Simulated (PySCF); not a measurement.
B3LYP has the VWN-RPA correlation part, as in Gaussian. 

Computed with B3LYP-D3(BJ)/def2-TZVP // B3LYP-D3(BJ)/def2-SVP run with PySCF.

```python
import json, numpy as np
from pyscf import gto, dft
from fastk import lowrank_exchange
atoms = """
O      0.006303     0.400742    -0.000001
H      0.753779    -0.212276    -0.000002
H     -0.760081    -0.188467     0.000003
"""
def scf(charge, spin, dm0=None):
    mol = gto.M(atom=atoms, basis='def2-tzvp', ecp={}, charge=charge, spin=spin, verbose=4, max_memory=10080)
    mf = dft.KS(mol, xc='b3lyp').density_fit(auxbasis="def2-universal-jkfit")
    mf.disp = 'd3bj'
    mf.grids.level = 3
    mf.conv_tol = 1e-8
    mf.max_cycle = 60
    mf.kernel(dm0)
    if not mf.converged:
        mf = mf.newton().run(mf.mo_coeff, mf.mo_occ).undo_soscf()
    return mf
mf = scf(0, 0)
lowrank_exchange(mf)  # same exchange matrices as the stock routine, built faster for response steps
e, occ = np.ravel(mf.mo_energy), np.ravel(mf.mo_occ)
ev = 27.211386245988
occupied, empty = np.sort(e[occ > 0]) * ev, np.sort(e[occ == 0]) * ev
print("highest occupied levels (eV):", np.round(occupied[-6:], 3))
print("lowest empty levels (eV):", np.round(empty[:6], 3))
res = dict(converged=bool(mf.converged), energy=mf.e_tot, dispersion=float(mf.get_dispersion()) if mf.do_disp() else 0.0, nlc=bool(mf.do_nlc()), nao=mf.mol.nao, cycles=mf.cycles,
           occupied=occupied[-8:].tolist(), empty=empty[:8].tolist(), dipole=mf.dip_moment().tolist(), s2=float(mf.spin_square()[0]),
           mulliken=mf.mulliken_pop(verbose=3)[1].tolist(), meta_lowdin=mf.mulliken_meta(verbose=3)[1].tolist())
mf.grids = dft.gen_grid.Grids(mf.mol).set(level=1).build()  # coarser grid for the response steps
dm = mf.make_rdm1()
res["vertical"] = []
for charge, spin in [(1, 1)]:
    ion = scf(charge, spin, np.array([dm / 2, dm / 2]) if dm.ndim == 2 else dm.sum(0))
    res["vertical"].append(dict(charge=charge, spin=spin, energy=ion.e_tot, converged=bool(ion.converged), s2=float(ion.spin_square()[0]), homo=float(np.ravel(ion.mo_energy)[np.ravel(ion.mo_occ) > 0].max() * ev)))
json.dump(res, open("result.json", "w"))
```

Output (fastk is a local helper that only speeds up exchange builds; the second block of atomic charges is the meta-Löwdin one):

```
nuclear repulsion = 9.10799238284225
number of shells = 19
number of NR pGTOs = 62
number of NR cGTOs = 43
basis = def2-tzvp
ecp = {}

******** <class 'pyscf.df.df_jk.DFRKS'> ********
method = DFRKS
initial guess = minao
damping factor = 0
level_shift factor = 0
DIIS = <class 'pyscf.scf.diis.CDIIS'>
diis_start_cycle = 1
diis_space = 8
diis_damp = 0
SCF conv_tol = 1e-08
SCF conv_tol_grad = None
SCF max_cycles = 60
direct_scf = False
XC library pyscf.dft.libxc version 7.1.2
    S. Lehtola, C. Steigemann, M. J. T. Oliveira, and M. A. L. Marques,  SoftwareX 7, 1–5 (2018)
XC functionals = b3lyp
    P. J. Stephens, F. J. Devlin, C. F. Chabalowski, and M. J. Frisch,  J. Phys. Chem. 98, 11623 (1994)
radial grids:
    Treutler-Ahlrichs [JCP 102, 346 (1995); DOI:10.1063/1.469408] (M4) radial grids

becke partition: Becke, JCP 88, 2547 (1988); DOI:10.1063/1.454033
grids dens level: 3
symmetrized grids: False
small_rho_cutoff = 0
Initial guess from minao.
tot grids = 33704
******** <class 'pyscf.df.df.DF'> ********
auxbasis = def2-universal-jkfit
Calc dispersion correction with DFTD3.
Parameters: xc=b3lyp, version=d3bj, atm=False
init E= -76.3845046960795
  HOMO = -0.429181237336827  LUMO = -0.0162517593366758  gap/eV = 11.23638
cycle= 1 E= -76.3730691622846  delta_E= 0.0114  |g|= 0.715  |ddm|= 0.956
  HOMO = -0.150367061578827  LUMO = 0.0380551401095985  gap/eV = 5.12723
cycle= 2 E= -76.2285238135748  delta_E= 0.145  |g|= 1.15  |ddm|= 0.962
  HOMO = -0.323634671322573  LUMO = 0.00829477576360205  gap/eV = 9.03226
cycle= 3 E= -76.4632898116646  delta_E= -0.235  |g|= 0.0312  |ddm|= 0.627
  HOMO = -0.31581826161684  LUMO = 0.0131419248695934  gap/eV = 8.95146
cycle= 4 E= -76.4634692980928  delta_E= -0.000179  |g|= 0.00629  |ddm|= 0.0169
  HOMO = -0.316335859058519  LUMO = 0.0127012663208106  gap/eV = 8.95356
cycle= 5 E= -76.4634751183928  delta_E= -5.82e-06  |g|= 0.000838  |ddm|= 0.00245
  HOMO = -0.316568248791746  LUMO = 0.0126456711734875  gap/eV = 8.95837
cycle= 6 E= -76.4634752456364  delta_E= -1.27e-07  |g|= 1.95e-05  |ddm|= 0.00049
  HOMO = -0.316564691504794  LUMO = 0.0126483390287291  gap/eV = 8.95834
cycle= 7 E= -76.4634752457323  delta_E= -9.59e-11  |g|= 2.3e-06  |ddm|= 1.59e-05
  HOMO = -0.316563862397864  LUMO = 0.0126484087603345  gap/eV = 8.95832
Extra cycle  E= -76.4634752457325  delta_E= -2.13e-13  |g|= 2.59e-06  |ddm|= 2.34e-06
converged SCF energy = -76.4634752457325
highest occupied levels (eV): [-520.526  -27.592  -14.424  -10.73    -8.614]
lowest empty levels (eV): [ 0.344  2.406  9.578 11.09  11.55  11.825]
Calc dispersion correction with DFTD3.
Parameters: xc=b3lyp, version=d3bj, atm=False
Dipole moment(X, Y, Z, Debye): -0.03300, -2.09837,  0.00001
 ** Mulliken atomic charges  **
charge of    0O =     -0.62754
charge of    1H =      0.31377
charge of    2H =      0.31377
 ** Mulliken atomic charges  **
charge of    0O =     -0.67869
charge of    1H =      0.33935
charge of    2H =      0.33935
tot grids = 10128

nuclear repulsion = 9.10799238284225
number of shells = 19
number of NR pGTOs = 62
number of NR cGTOs = 43
basis = def2-tzvp
ecp = {}

******** <class 'pyscf.df.df_jk.DFUKS'> ********
method = DFUKS
initial guess = minao
damping factor = 0
level_shift factor = 0
DIIS = <class 'pyscf.scf.diis.CDIIS'>
diis_start_cycle = 1
diis_space = 8
diis_damp = 0
SCF conv_tol = 1e-08
SCF conv_tol_grad = None
SCF max_cycles = 60
direct_scf = False
number electrons alpha = 5  beta = 4
XC library pyscf.dft.libxc version 7.1.2
    S. Lehtola, C. Steigemann, M. J. T. Oliveira, and M. A. L. Marques,  SoftwareX 7, 1–5 (2018)
XC functionals = b3lyp
    P. J. Stephens, F. J. Devlin, C. F. Chabalowski, and M. J. Frisch,  J. Phys. Chem. 98, 11623 (1994)
radial grids:
    Treutler-Ahlrichs [JCP 102, 346 (1995); DOI:10.1063/1.469408] (M4) radial grids

becke partition: Becke, JCP 88, 2547 (1988); DOI:10.1063/1.454033
grids dens level: 3
symmetrized grids: False
small_rho_cutoff = 0
tot grids = 33704
******** <class 'pyscf.df.df.DF'> ********
auxbasis = def2-universal-jkfit
Calc dispersion correction with DFTD3.
Parameters: xc=b3lyp, version=d3bj, atm=False
init E= -76.4634752457325
  alpha nocc = 5  HOMO = -0.316564935880415  LUMO = 0.0126482194914388
  beta  nocc = 4  HOMO = -0.394310764623583  LUMO = -0.316564935880415

WARN: HOMO -0.316564935880415 >= LUMO -0.316564935880415

cycle= 1 E= -75.8933288137966  delta_E= 0.57  |g|= 0.494  |ddm|= 0.491
  alpha nocc = 5  HOMO = -1.07471538059234  LUMO = -0.334684315098677
  beta  nocc = 4  HOMO = -1.04709816909552  LUMO = -0.834213239479396
  HOMO = -1.0470981691  LUMO = -0.834213239479  gap/eV = 5.79289
cycle= 2 E= -75.8912812369469  delta_E= 0.00205  |g|= 0.583  |ddm|= 0.51
  alpha nocc = 5  HOMO = -0.896023481205749  LUMO = -0.293505171939053
  beta  nocc = 4  HOMO = -0.867488714766537  LUMO = -0.645551218116474
  HOMO = -0.867488714767  LUMO = -0.645551218116  gap/eV = 6.03923
cycle= 3 E= -75.9964619151739  delta_E= -0.105  |g|= 0.0353  |ddm|= 0.22
  alpha nocc = 5  HOMO = -0.876166042469761  LUMO = -0.283019654742048
  beta  nocc = 4  HOMO = -0.847131747065063  LUMO = -0.61787213171641
  HOMO = -0.847131747065  LUMO = -0.617872131716  gap/eV = 6.23847
cycle= 4 E= -75.9969474688375  delta_E= -0.000486  |g|= 0.00416  |ddm|= 0.019
  alpha nocc = 5  HOMO = -0.876128281213764  LUMO = -0.283448310336951
  beta  nocc = 4  HOMO = -0.8465525757736  LUMO = -0.617315978457405
  HOMO = -0.846552575774  LUMO = -0.617315978457  gap/eV = 6.23785
cycle= 5 E= -75.9969569380206  delta_E= -9.47e-06  |g|= 0.00134  |ddm|= 0.00271
  alpha nocc = 5  HOMO = -0.87658335598082  LUMO = -0.283425838887453
  beta  nocc = 4  HOMO = -0.846821077231716  LUMO = -0.617378331668974
  HOMO = -0.846821077232  LUMO = -0.617378331669  gap/eV = 6.24346
cycle= 6 E= -75.9969582078247  delta_E= -1.27e-06  |g|= 0.000319  |ddm|= 0.00106
  alpha nocc = 5  HOMO = -0.876599354050538  LUMO = -0.283458573489455
  beta  nocc = 4  HOMO = -0.846737610392722  LUMO = -0.617344462229767
  HOMO = -0.846737610393  LUMO = -0.61734446223  gap/eV = 6.24211
cycle= 7 E= -75.9969583175548  delta_E= -1.1e-07  |g|= 3.8e-05  |ddm|= 0.000387
  alpha nocc = 5  HOMO = -0.876602331455663  LUMO = -0.283454733806423
  beta  nocc = 4  HOMO = -0.846728324080104  LUMO = -0.617340323682626
  HOMO = -0.84672832408  LUMO = -0.617340323683  gap/eV = 6.24197
cycle= 8 E= -75.9969583192199  delta_E= -1.67e-09  |g|= 3.31e-06  |ddm|= 5.27e-05
  alpha nocc = 5  HOMO = -0.876601642276531  LUMO = -0.283455243260896
  beta  nocc = 4  HOMO = -0.846727464466845  LUMO = -0.617339681508525
  HOMO = -0.846727464467  LUMO = -0.617339681509  gap/eV = 6.24196
Extra cycle  E= -75.9969583192264  delta_E= -6.51e-12  |g|= 2.02e-06  |ddm|= 3.08e-06
converged SCF energy = -75.9969583192264  <S^2> = 0.75256691  2S+1 = 2.0025653
```

Cost: about 6 core-seconds (a rough figure).
